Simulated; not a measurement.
# SiC (triplet): one geometry, many settings at distance Si1–C2 = 1.894 Å

What do other methods and options give for SiC (triplet) at this geometry, and how long do they take?

Computed with an electronic-structure code, Gaussian basis. Level: the settings change from run to run.

25 further runs of the same task are left out: 3 for a known fault of the program, 21 that didn't finish, 1 set aside as unsound or not needed.

## (1) The system

The geometry derives from a PBE0/def2-TZVP stationary point (not a proven minimum). One bond is set to the value named and the two fragments are kept rigid.

2 atoms, charge 0, spin multiplicity 3.

Atoms are counted from 1 here; the program's logs count them from 0.

Bond lengths: Si1–C2 1.894 Å.

## (2) CASCI(6,7)/6-31G

Input file in.yaml:

```yaml
crystal:
  periodic: [false, false, false]
  atoms:
    - {symbol: Si, position_ang: [0.000000, 0.000000, 0.000000]}
    - {symbol: C, position_ang: [0.000000, 0.000000, 1.894000]}
basis:
  gaussian: {orbitals: 6-31G}
magnetization: {spin_polarized: false, initial_magnetization: 2}
correlation: {active_space: {window: {electrons: 6, orbitals: 7}, fixed_orbitals: true}}
output: {forces: true}
```

On the command line:

```
$ dft run in.yaml --threads 1 --pin off --events-out ev --progress --plain --max-ram 2393MiB
```

Output:

```text
Functional definition: HF
  name "HF"
  cite "Fock, Z. Phys. 61, 126 (1930) doi:10.1007/BF01340294"
  parent pbe
  exchange = exact_x
  correlation = 0
267 factors; integrals over basis functions are off by at most 1.1e-4 eV
mean field evaluation 1: about -8884.4311 eV, gradient 8.1e0 eV
mean field evaluation 2: about -8884.4755 eV, gradient 8.2e0 eV
mean field evaluation 4: about -8885.1368 eV, gradient 2.2e0 eV
mean field evaluation 8: about -8885.5001 eV, gradient 6.1e-1 eV
mean field evaluation 16: about -8885.5126 eV, gradient 1.7e-6 eV
mean field evaluation 32: about -8885.4405 eV, gradient 1.6e-4 eV
mean field evaluation 64: about -8885.4405 eV, gradient 9.1e-6 eV
mean field evaluation 96: about -8885.4348 eV, gradient 7.9e-2 eV
mean field -8885.51258594 eV, -326.5365647164 hartree, gradient 5.4e-6 eV, S^2 2.000000; 9 other end points of the search recorded, 0 dependent functions left out
reference -8885.51258594 eV, -326.5365647164 hartree; 11, 9 occupied and 11, 13 virtual orbitals, 267 factors
state -8887.35202056 eV, -326.6041626920 hartree
the calculation of the forces begins
Total energy: -8887.35202056 eV, -326.6041626920 hartree
Atom 0 at     0.000000     0.000000     0.000000 Å, force     0.000000     0.000000     1.665445 eV/Å
Atom 1 at     0.000000     0.000000     1.894000 Å, force    -0.000000    -0.000000    -1.665445 eV/Å
Dipole moment:    -0.000000    -0.000000    -0.272908 e Å
```

Wall time 0.42 s (1 thread of Arm Neoverse V1, shared host).

From the report: 304 determinants; active occupations 1.95, 1.81, 1.02, 0.97, 0.19, 0.05, 0.01.

## (3) HF/6-31G

Changes to in.yaml since step 2:

```diff
@@ -8,3 +8,4 @@
 magnetization: {spin_polarized: false, initial_magnetization: 2}
-correlation: {active_space: {window: {electrons: 6, orbitals: 7}, fixed_orbitals: true}}
-output: {forces: true}
+hamiltonian: {xc: hf}
+scf: {lower_state_search: full}
+output: {forces: true, orbitals: {seedname: orbitals}}
```

The command is unchanged.

Output, cut to the lines that bear on the results:

```text
Functional definition: HF
  name "HF"
  cite "Fock, Z. Phys. 61, 126 (1930) doi:10.1007/BF01340294"
  parent pbe
[...]
267 factors; integrals over basis functions are off by at most 1.1e-4 eV
[...]
mean field -8885.51258594 eV, -326.5365647164 hartree, gradient 9.7e-6 eV, S^2 2.000000; 9 other end points of the search recorded, 0 dependent functions left out
[...]
reference -8885.51258594 eV, -326.5365647164 hartree; 11, 9 occupied and 11, 13 virtual orbitals, 267 factors
Total energy: -8885.51258594 eV, -326.5365647164 hartree
Atom 0 at     0.000000     0.000000     0.000000 Å, force     0.000000     0.000000     3.085473 eV/Å
Atom 1 at     0.000000     0.000000     1.894000 Å, force    -0.000000    -0.000000    -3.085473 eV/Å
Dipole moment:     0.000000     0.000000    -0.243522 e Å
```

Run time: 0.45 s. Hardware: 1 thread of Arm Neoverse V1, shared host.

## (4) CCSDT(Q)/B on ROHF/6-31G

Changes to in.yaml since step 3:

```diff
@@ -8,4 +8,3 @@
 magnetization: {spin_polarized: false, initial_magnetization: 2}
-hamiltonian: {xc: hf}
-scf: {lower_state_search: full}
-output: {forces: true, orbitals: {seedname: orbitals}}
+hamiltonian: {pseudopotentials: {relativity: scalar}}
+correlation: {method: ccsdt_q_b, electrons: valence, diis_vectors: 4}
```

The command is unchanged.

Output, cut to the lines that bear on the results:

```text
Functional definition: HF
  name "HF"
  cite "Fock, Z. Phys. 61, 126 (1930) doi:10.1007/BF01340294"
  parent pbe
[...]
457 factors; integrals over basis functions are off by at most 4.8e-8 eV
[...]
mean field -8900.73722154 eV, -327.0960597552 hartree, gradient 5.6e-6 eV, S^2 2.000000; 14 other end points of the search recorded, 0 dependent functions left out
[...]
determinant -8900.73722154 eV, -327.0960597552 hartree, with singles and doubles -8904.65553439 eV, -327.2400550964 hartree
determinant -8900.67029940 eV, -327.0936004121 hartree, with singles and doubles -8903.98377420 eV, -327.2153683650 hartree
determinant -8900.66964984 eV, -327.0935765410 hartree, with singles and doubles -8903.98335653 eV, -327.2153530157 hartree
determinant -8898.59206047 eV, -327.0172265401 hartree, with singles and doubles -8901.10516898 eV, -327.1095815742 hartree
[...]
determinant -8900.62483744 eV, -327.0919297158 hartree, with singles and doubles -8904.64425785 eV, -327.2396406913 hartree
determinant -8900.62483744 eV, -327.0919297158 hartree, with singles and doubles -8904.65658379 eV, -327.2400936611 hartree
determinant -8900.73722154 eV, -327.0960597552 hartree, with singles and doubles -8904.66393717 eV, -327.2403638929 hartree
unrestricted determinant -8901.87007134 eV, -327.1376912175 hartree, S^2 2.7205
6 core orbitals not correlated: weight in the atoms' cores, before any rotation towards them, 1.000 or more for the frozen orbitals, at most 0.000 for the correlated occupied ones
reference -8900.73722154 eV, -327.0960597552 hartree; 5, 3 occupied and 11, 13 virtual orbitals, 457 factors
second order -3.07435206 eV of doubles, -0.05596692 eV of singles
cycle   1  -3.37845958 eV  change   -2.4e-1 eV  update   1.3e-1
[...]
cycle  33  -4.13536565 eV  change   -5.7e-8 eV  update   7.3e-7
perturbative correction -0.03667070 eV, -0.0013476234 hartree
Total energy: -8904.90925789 eV, -327.2493792631 hartree
Relativity: scalar
```

It took 4.8 s on 1 thread of Arm Neoverse V1, shared host.

From the report: correlation -4.1720 eV; T1 0.072; largest double amplitude 0.22.

## (5) MP2 on UHF/def2-SVP

Input file in.yaml:

```yaml
crystal:
  periodic: [false, false, false]
  atoms:
    - {symbol: Si, position_ang: [0.000000, 0.000000, 0.000000]}
    - {symbol: C, position_ang: [0.000000, 0.000000, 1.894000]}
basis:
  gaussian: {orbitals: def2-SVP}
magnetization: {spin_polarized: true, initial_magnetization: 2}
correlation: {method: mp2, electrons: valence}
output: {forces: true}
```

Same command.

Output, cut to the lines that bear on the results:

```text
Functional definition: HF
  name "HF"
  cite "Fock, Z. Phys. 61, 126 (1930) doi:10.1007/BF01340294"
  parent pbe
[...]
310 factors; integrals over basis functions are off by at most 1.2e-3 eV
[...]
mean field -8884.30817462 eV, -326.4923034168 hartree, gradient 2.0e-6 eV, S^2 2.733889; 16 other end points of the search recorded, 0 dependent functions left out
6 core orbitals not correlated: weight in the atoms' cores, before any rotation towards them, 1.000 or more for the frozen orbitals, at most 0.000 for the correlated occupied ones
reference -8884.30817462 eV, -326.4923034168 hartree; 5, 3 occupied and 21, 23 virtual orbitals, 310 factors
second order -3.24023218 eV of doubles, -0.00000000 eV of singles
[...]
Total energy: -8887.54840680 eV, -326.6113797532 hartree
Atom 0 at     0.000000     0.000000     0.000000 Å, force     0.000000     0.000000     2.746143 eV/Å
Atom 1 at     0.000000     0.000000     1.894000 Å, force    -0.000000    -0.000000    -2.746143 eV/Å
Dipole moment:     0.000000    -0.000000    -0.271385 e Å
```

It took 0.96 s on 1 thread of Arm Neoverse V1, shared host.

From the report: ⟨S²⟩ of the determinant 2.734 (pure triplet: 2.00). The determinant is far from a pure spin state, so its energy mixes those of several spin states (harmless only where they are near-degenerate, as at dissociation).

## (6) CCSDT(Q) on ROHF/6-31G

Input file in.yaml:

```yaml
crystal:
  periodic: [false, false, false]
  atoms:
    - {symbol: Si, position_ang: [0.000000, 0.000000, 0.000000]}
    - {symbol: C, position_ang: [0.000000, 0.000000, 1.894000]}
basis:
  gaussian: {orbitals: 6-31G}
magnetization: {spin_polarized: false, initial_magnetization: 2}
correlation: {method: ccsdt_q, electrons: outside_noble_gas, diis_vectors: 12}
```

The command is unchanged.

Output, cut to the lines that bear on the results:

```text
Functional definition: HF
  name "HF"
  cite "Fock, Z. Phys. 61, 126 (1930) doi:10.1007/BF01340294"
  parent pbe
[...]
457 factors; integrals over basis functions are off by at most 4.8e-8 eV
[...]
mean field -8885.51265256 eV, -326.5365671648 hartree, gradient 5.6e-6 eV, S^2 2.000000; 13 other end points of the search recorded, 0 dependent functions left out
[...]
determinant -8885.51265256 eV, -326.5365671648 hartree, with singles and doubles -8889.42981774 eV, -326.6805203299 hartree
determinant -8885.44058994 eV, -326.5339189122 hartree, with singles and doubles -8888.75286032 eV, -326.6556426035 hartree
determinant -8885.44000122 eV, -326.5338972772 hartree, with singles and doubles -8888.75244990 eV, -326.6556275212 hartree
determinant -8883.35904263 eV, -326.4574234597 hartree, with singles and doubles -8885.87298826 eV, -326.5498092576 hartree
[...]
determinant -8885.40045195 eV, -326.5324438683 hartree, with singles and doubles -8889.41855958 eV, -326.6801066001 hartree
determinant -8885.40045195 eV, -326.5324438683 hartree, with singles and doubles -8889.43106619 eV, -326.6805662097 hartree
determinant -8885.51265256 eV, -326.5365671648 hartree, with singles and doubles -8889.43833538 eV, -326.6808333474 hartree
unrestricted determinant -8886.64542623 eV, -326.5781958295 hartree, S^2 2.7202
6 core orbitals not correlated: weight in the atoms' cores, before any rotation towards them, 1.000 or more for the frozen orbitals, at most 0.000 for the correlated occupied ones
reference -8885.51265256 eV, -326.5365671648 hartree; 5, 3 occupied and 11, 13 virtual orbitals, 457 factors
second order -3.07270122 eV of doubles, -0.05587271 eV of singles
cycle   1  -3.37742236 eV  change   -2.4e-1 eV  update   1.3e-1
[...]
cycle  22  -4.13430078 eV  change    2.4e-7 eV  update   6.2e-7
perturbative correction -0.03661169 eV, -0.0013454547 hartree
Total energy: -8889.68356502 eV, -326.6898453706 hartree
```

It took 4.6 s on 1 thread of Arm Neoverse V1, shared host.

From the report: correlation -4.1709 eV; T1 0.072; largest double amplitude 0.22.

## (7) NEVPT4(SD)(4,3)/6-31G

Input file in.yaml:

```yaml
crystal:
  periodic: [false, false, false]
  atoms:
    - {symbol: Si, position_ang: [0.000000, 0.000000, 0.000000]}
    - {symbol: C, position_ang: [0.000000, 0.000000, 1.894000]}
basis:
  gaussian: {orbitals: 6-31G, point_charges: [{charge: -1.00, position_ang: [3.738, -0.525, -0.633]}]}
magnetization: {spin_polarized: false, initial_magnetization: 2}
correlation: {method: fic_nevpt4_sd, electrons: valence, active_space: {window: {electrons: 4, orbitals: 3}}}
accuracy: high
```

The command is unchanged.

Output, cut to the lines that bear on the results:

```text
Functional definition: HF
  name "HF"
  cite "Fock, Z. Phys. 61, 126 (1930) doi:10.1007/BF01340294"
  parent pbe
[...]
465 factors; integrals over basis functions are off by at most 3.4e-9 eV
[...]
mean field -8885.93371900 eV, -326.5520410710 hartree, gradient 2.0e-8 eV, S^2 2.000000; 17 other end points of the search recorded, 0 dependent functions left out
reference -8885.93371900 eV, -326.5520410710 hartree; 11, 9 occupied and 11, 13 virtual orbitals, 465 factors
state -8885.93371900 eV, -326.5520410710 hartree
state -8885.93371900 eV, -326.5520410710 hartree; corrected -8889.13489983 eV, -326.6696822968 hartree
state -8885.92171933 eV, -326.5516000915 hartree
state -8885.92171933 eV, -326.5516000915 hartree; corrected -8889.64001423 eV, -326.6882449087 hartree
state -8885.92171933 eV, -326.5516000915 hartree; corrected -8889.64001423 eV, -326.6882449087 hartree
the orbitals are reached from a further start. From the first start the search ends at -8885.93371900 eV, -326.5520410710 hartree
WARN: 1 active orbitals are nearly empty or full. The corrections depend on them more than the energy does, and are more stable in an active space without them
WARN: the results are in doubt because another end's mean lies 0.012 eV lower, and its corrected mean 0.505 eV higher
Total energy: -8889.64001423 eV, -326.6882449087 hartree
In doubt: another end's mean lies 0.012 eV lower, and its corrected mean 0.505 eV higher
```

It took 0.9 s on 1 thread of Arm Neoverse V1, shared host.

From the report: 9 determinants; active occupations 2.00, 1.00, 1.00. The program marks this result as in doubt; its last lines say why.

## (8) MP2 on UHF/6-31G

Input file in.yaml:

```yaml
crystal:
  periodic: [false, false, false]
  atoms:
    - {symbol: Si, position_ang: [0.000000, 0.000000, 0.000000]}
    - {symbol: C, position_ang: [0.000000, 0.000000, 1.894000]}
basis:
  gaussian: {orbitals: 6-31G}
magnetization: {spin_polarized: true, initial_magnetization: 2}
hamiltonian: {pseudopotentials: {relativity: none}}
correlation: {method: mp2, electrons: outside_noble_gas}
```

The command is unchanged.

Output, cut to the lines that bear on the results:

```text
Functional definition: HF
  name "HF"
  cite "Fock, Z. Phys. 61, 126 (1930) doi:10.1007/BF01340294"
  parent pbe
[...]
267 factors; integrals over basis functions are off by at most 1.1e-4 eV
[...]
mean field -8886.64537249 eV, -326.5781938545 hartree, gradient 8.8e-6 eV, S^2 2.720162; 13 other end points of the search recorded, 0 dependent functions left out
6 core orbitals not correlated: weight in the atoms' cores, before any rotation towards them, 1.000 or more for the frozen orbitals, at most 0.000 for the correlated occupied ones
reference -8886.64537249 eV, -326.5781938545 hartree; 5, 3 occupied and 11, 13 virtual orbitals, 267 factors
second order -1.76747538 eV of doubles, -0.00000000 eV of singles
Total energy: -8888.41284787 eV, -326.6431473766 hartree
```

It took 0.45 s on 1 thread of Arm Neoverse V1, shared host.

From the report: ⟨S²⟩ of the determinant 2.720 (pure triplet: 2.00). The determinant is far from a pure spin state, so its energy mixes those of several spin states (harmless only where they are near-degenerate, as at dissociation).

## (9) NEVPT4(SD)(6,7)/6-31G

Input file in.yaml:

```yaml
crystal:
  periodic: [false, false, false]
  atoms:
    - {symbol: Si, position_ang: [0.000000, 0.000000, 0.000000]}
    - {symbol: C, position_ang: [0.000000, 0.000000, 1.894000]}
basis:
  gaussian: {orbitals: 6-31G}
magnetization: {spin_polarized: false, initial_magnetization: 2}
correlation: {method: fic_nevpt4_sd, electrons: all, active_space: {window: {electrons: 6, orbitals: 7}}}
```

Launched as before.

Output, cut to the lines that bear on the results:

```text
Functional definition: HF
  name "HF"
  cite "Fock, Z. Phys. 61, 126 (1930) doi:10.1007/BF01340294"
  parent pbe
[...]
267 factors; integrals over basis functions are off by at most 1.1e-4 eV
[...]
mean field -8885.51258594 eV, -326.5365647164 hartree, gradient 5.4e-6 eV, S^2 2.000000; 9 other end points of the search recorded, 0 dependent functions left out
reference -8885.51258594 eV, -326.5365647164 hartree; 11, 9 occupied and 11, 13 virtual orbitals, 267 factors
state -8888.17880862 eV, -326.6345465928 hartree
state -8888.17880862 eV, -326.6345465928 hartree; corrected -8889.65960193 eV, -326.6889647431 hartree
Total energy: -8889.65960193 eV, -326.6889647431 hartree
```

Wall time 2.2 s (1 thread of Arm Neoverse V1, shared host).

From the report: 304 determinants; active occupations 1.95, 1.82, 1.00, 0.97, 0.18, 0.04, 0.03.

## (10) CCSDT on ROHF/def2-SVP

Input file in.yaml:

```yaml
crystal:
  periodic: [false, false, false]
  atoms:
    - {symbol: Si, position_ang: [0.000000, 0.000000, 0.000000]}
    - {symbol: C, position_ang: [0.000000, 0.000000, 1.894000]}
basis:
  gaussian: {orbitals: def2-SVP}
magnetization: {spin_polarized: false, initial_magnetization: 2}
correlation: {method: ccsdt, electrons: outside_noble_gas}
```

Same command.

Output, cut to the lines that bear on the results:

```text
Functional definition: HF
  name "HF"
  cite "Fock, Z. Phys. 61, 126 (1930) doi:10.1007/BF01340294"
  parent pbe
[...]
507 factors; integrals over basis functions are off by at most 1.9e-7 eV
[...]
mean field -8883.39725010 eV, -326.4588275583 hartree, gradient 2.8e-6 eV, S^2 2.000000; 10 other end points of the search recorded, 0 dependent functions left out
[...]
determinant -8883.39725010 eV, -326.4588275583 hartree, with singles and doubles -8888.46397687 eV, -326.6450263326 hartree
determinant -8883.20918994 eV, -326.4519164747 hartree, with singles and doubles -8888.74887887 eV, -326.6554962881 hartree
determinant -8881.11658401 eV, -326.3750146255 hartree, with singles and doubles -8885.64309345 eV, -326.5413607792 hartree
determinant -8880.16659236 eV, -326.3401030761 hartree, with singles and doubles -8884.99127360 eV, -326.5174068414 hartree
determinant -8883.39725010 eV, -326.4588275583 hartree, with singles and doubles -8888.46392760 eV, -326.6450245219 hartree
determinant -8883.20918994 eV, -326.4519164747 hartree, with singles and doubles -8888.75015450 eV, -326.6555431666 hartree
determinant -8883.05494170 eV, -326.4462479564 hartree, with singles and doubles -8888.73408589 eV, -326.6549526561 hartree
determinant -8883.05494170 eV, -326.4462479564 hartree, with singles and doubles -8888.73819926 eV, -326.6551038197 hartree
unrestricted determinant -8884.30819669 eV, -326.4923042281 hartree, S^2 2.7339
6 core orbitals not correlated: weight in the atoms' cores, before any rotation towards them, 1.000 or more for the frozen orbitals, at most 0.000 for the correlated occupied ones
reference -8883.20918994 eV, -326.4519164747 hartree; 5, 3 occupied and 21, 23 virtual orbitals, 507 factors
second order -4.53939159 eV of doubles, -0.08068070 eV of singles
cycle   1  -5.00699642 eV  change   -3.8e-1 eV  update   1.3e-1
[...]
cycle  24  -5.92441491 eV  change    5.2e-7 eV  update   7.3e-7
Total energy: -8889.13360485 eV, -326.6696347070 hartree
```

Run time: 5.5 s. Hardware: 1 thread of Arm Neoverse V1, shared host.

From the report: correlation -5.9244 eV; T1 0.068; largest double amplitude 0.21.

## (11) All runs side by side

Where basis and cores are those of an earlier FCI/6-31G run (-8889.6918 eV), and the state is the same kind, the miss against it is given. † marks a result that the program doubts.

| level | correlated | functions | energy (eV) | from FCI (meV) | time |
| --- | --- | --- | --- | --- | --- |
| CASCI(6,7)/6-31G |  | 22 | -8887.3520 | 2339.8 | 0.42 s |
| HF/6-31G |  | 22 | -8885.5126 | 4179.2 | 0.45 s |
| CCSDT(Q)/B on ROHF/6-31G (relativity set) | valence | 22 | -8904.9093 |  | 4.8 s |
| MP2 on UHF/def2-SVP | valence | 32 | -8887.5484 |  | 0.96 s |
| CCSDT(Q) on ROHF/6-31G | outside noble gas | 22 | -8889.6836 | 8.2 | 4.6 s |
| NEVPT4(SD)(4,3)/6-31G (beside a point charge) † | valence | 22 | -8889.6400 |  | 0.9 s |
| MP2 on UHF/6-31G | outside noble gas | 22 | -8888.4128 |  | 0.45 s |
| NEVPT4(SD)(6,7)/6-31G | all | 22 | -8889.6596 |  | 2.2 s |
| CCSDT on ROHF/def2-SVP | outside noble gas | 32 | -8889.1336 |  | 5.5 s |

## (12) Summary of results

| quantity | value |
| --- | --- |
| runs | 9 |
| quickest | CASCI(6,7)/6-31G, 0.42 s |
| slowest | CCSDT on ROHF/def2-SVP, 5.5 s |

In words: Total energies in different bases, with other cores or another treatment of relativity can't be set against each other. CCSDT on ROHF/def2-SVP took 13 times as long as CASCI(6,7)/6-31G; the jobs differ in more than the method. Hartree-Fock, CASSCF and CASCI lack dynamic correlation by design.
